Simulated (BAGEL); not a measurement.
# B3LYP/6-31G(d) (density fitting with qzvpp-jkfit, spherical functions) run of HF (hydrogen fluoride)

Aim: the energy change on altering one bond length of HF (hydrogen fluoride) at B3LYP/6-31G* (density fitting with qzvpp-jkfit, spherical functions), from 2 runs. 

Program for the calculation: BAGEL 1.2.2.

20 further runs of the same task are left out: 20 set aside as unsound or not needed.

**What was measured.**

From NIST CCCBDB, for the gas: dipole moment 1.82 D.

How close the calculation comes is told below.

**1. The system as given**

HF: 2 atoms, total charge 0, spin state singlet. As SMILES, `F`. The shape is that of a PBE0-D4/def2-TZVP optimisation.

Bond lengths: F1–H2 0.920 Å.

**2. A single-point energy at B3LYP/6-31G(d) (density fitting with qzvpp-jkfit, spherical functions)**

Contents of input.json:

```json
{ "bagel": [

{
  "title": "molecule",
  "basis": "6-31gs.json",
  "df_basis": "qzvpp-jkfit",
  "angstrom": true,
  "geometry": [
    { "atom": "F", "xyz": [      -0.390000,       0.144600,      -0.196400 ] },
    { "atom": "H", "xyz": [       0.390000,      -0.144600,       0.196400 ] }
  ]
},

{
  "title": "ks",
  "xc_func": "b3lyp"
},

{
  "title": "print",
  "file": "orbitals.molden",
  "orbitals": true
}

]}
```

The basis set 6-31G* is read from a file made from the Basis Set Exchange's data (not shown).

Run with:

```
$ BAGEL_NUM_THREADS=1 BAGEL input.json > input.out
```

Log:

```text
* using 1 threads per process

  ===============================================================
  ===============================================================

  *** Geometry ***

  { "atom" : "F", "xyz" : [     -0.736993,      0.273254,     -0.371142 ] },
  { "atom" : "H", "xyz" : [      0.736993,     -0.273254,      0.371142 ] },

  Number of auxiliary basis functions:       95

  Since a DF basis is specified, we compute 2- and 3-index integrals:
    o Being stored without compression. Storage requirement is 0.000 GB

  Number of basis functions:       16
  Number of electrons      :       10

    * METHOD: MOLECULE                             0.01

  *** Kohn-Sham DFT ***

    * Removing 1427 points whose weight is below 1.00e-10
    * Grid points: 28385

  === Nuclear Repulsion ===
     5.1769523111

       - DIIS with orbital gradients will be used.

  === KS iteration (b3lyp / 6-31gs.json) ===
      0        -94.03002093          0.32370131           0.02
      1        -93.99448795          0.35869811           0.01
      2        -97.09261249          0.31569443           0.01
      3       -100.30768515          0.07749670           0.01
      4       -100.38582021          0.04115739           0.01
      5       -100.41538455          0.01165827           0.01
      6       -100.41795069          0.00112578           0.01
      7       -100.41797364          0.00007242           0.01
      8       -100.41797374          0.00000066           0.01
      9       -100.41797374          0.00000002           0.01
     10       -100.41797374          0.00000000           0.01
    * SCF iteration converged.

    * Permanent dipole moment:
           (   -0.615808,     0.228323,    -0.310115) a.u.

    * METHOD: KS                                   0.17

    * METHOD: PRINT                                0.00

  ===============================================================
```

Wall time 0.34 s (1 thread of Intel Xeon 6975P-C (Granite Rapids), shared host).

**3. The distorted shape, same level**

Contents of job.json:

```json
{ "bagel" : [

{
  "title" : "molecule",
  "basis" : "6-31gs.json",
  "df_basis" : "qzvpp-jkfit",
  "angstrom" : "true",
  "geometry" : [
    { "atom" : "F", "xyz" : [      -0.507038,       0.187994,      -0.255339 ] },
    { "atom" : "H", "xyz" : [       0.390000,      -0.144600,       0.196400 ] }
  ]
},

{
  "title" : "ks",
  "xc_func" : "b3lyp"
},

{
  "title" : "print",
  "file" : "orbitals.molden",
  "orbitals" : "true"
}

]}
```

The basis set 6-31G* is read from a file made from the Basis Set Exchange's data (not shown).

Run with:

```
$ BAGEL_NUM_THREADS=1 BAGEL job.json > job.out
```

Log:

```text
* using 1 threads per process

  ===============================================================
  ===============================================================

  *** Geometry ***

  { "atom" : "F", "xyz" : [     -0.958163,      0.355257,     -0.482521 ] },
  { "atom" : "H", "xyz" : [      0.736993,     -0.273254,      0.371142 ] },

  Number of auxiliary basis functions:       95

  Since a DF basis is specified, we compute 2- and 3-index integrals:
    o Being stored without compression. Storage requirement is 0.000 GB

  Number of basis functions:       16
  Number of electrons      :       10

    * METHOD: MOLECULE                             0.01

  *** Kohn-Sham DFT ***

    * Removing 1253 points whose weight is below 1.00e-10
    * Grid points: 28559

  === Nuclear Repulsion ===
     4.5015073297

       - DIIS with orbital gradients will be used.

  === KS iteration (b3lyp / 6-31gs.json) ===
      0        -93.93644745          0.30877839           0.02
      1        -93.66320614          0.35495958           0.01
      2        -96.90303969          0.30617659           0.01
      3       -100.28084476          0.07850836           0.01
      4       -100.35854563          0.05021436           0.01
      5       -100.39837435          0.02092438           0.01
      6       -100.40634716          0.00368135           0.01
      7       -100.40659467          0.00026165           0.01
      8       -100.40659595          0.00000248           0.01
      9       -100.40659595          0.00000013           0.01
     10       -100.40659595          0.00000003           0.01
     11       -100.40659595          0.00000000           0.01
    * SCF iteration converged.

    * Permanent dipole moment:
           (   -0.666649,     0.247174,    -0.335716) a.u.

    * METHOD: KS                                   0.18

    * METHOD: PRINT                                0.00

  ===============================================================
```

Wall time 0.36 s (1 thread of Intel Xeon 6975P-C (Granite Rapids), shared host).

**4. Outcome**

Level: B3LYP/6-31G* (density fitting with qzvpp-jkfit, spherical functions).

```
                                                         quantity          value
                                        first shape: total energy  -100.41797 Eh
                                       first shape: dipole moment         1.85 D
                                         first shape: HOMO energy      -10.24 eV
                                         first shape: LUMO energy        1.87 eV
                                       first shape: HOMO–LUMO gap       12.11 eV
                                    distorted shape: total energy  -100.40660 Eh
                                   distorted shape: dipole moment         2.00 D
                                     distorted shape: HOMO energy       -9.96 eV
                                     distorted shape: LUMO energy        0.47 eV
                                   distorted shape: HOMO–LUMO gap       10.43 eV
energy change with the F1–H2 bond stretched from 0.920 to 1.058 Å       0.310 eV
```

With the F1–H2 bond stretched from 0.920 to 1.058 Å the energy rises by 0.31 eV (29.9 kJ/mol). The first shape isn't relaxed at this level, so the change isn't measured from a minimum. The measured dipole moment is 1.82 D (NIST CCCBDB); the computed value is 0.03 D (1.4 %) too high.
